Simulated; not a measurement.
In plane-wave PAW PBE, AlN in the zinc blende structure (F-43m) relaxes to a = 4.403 Å. Al has 4 nearest neighbours from 1.91 Å (tetrahedral); N has 4 nearest neighbours from 1.91 Å (tetrahedral). Its formation energy from the elements is -1.34 eV/atom, with no fitted shifts.

It is gapped at this level: 3.31 eV (indirect). The valence maximum lies at Γ and the conduction minimum at X (3 equivalent valleys). The electron mass is 0.33, 0.33, 0.53 mₑ (principal values).

An equation-of-state fit gives a bulk modulus of 192 GPa.

Measured, for comparison: gap (eV) 5.34 [temperature not stated; as given in Daiki Deguchi, Kazunori Sato, Hiori Kino et al., Japanese Journal of Applied Physics (2016), arXiv:1512.06930] against 3.31. The calculation is for a static lattice.

Symmetry was held in the PBE relaxation. The references are the lowest solids computed at this level, not always the standard phases (solids in place of the gases).

Potentials: the later of the program's two PAW sets.
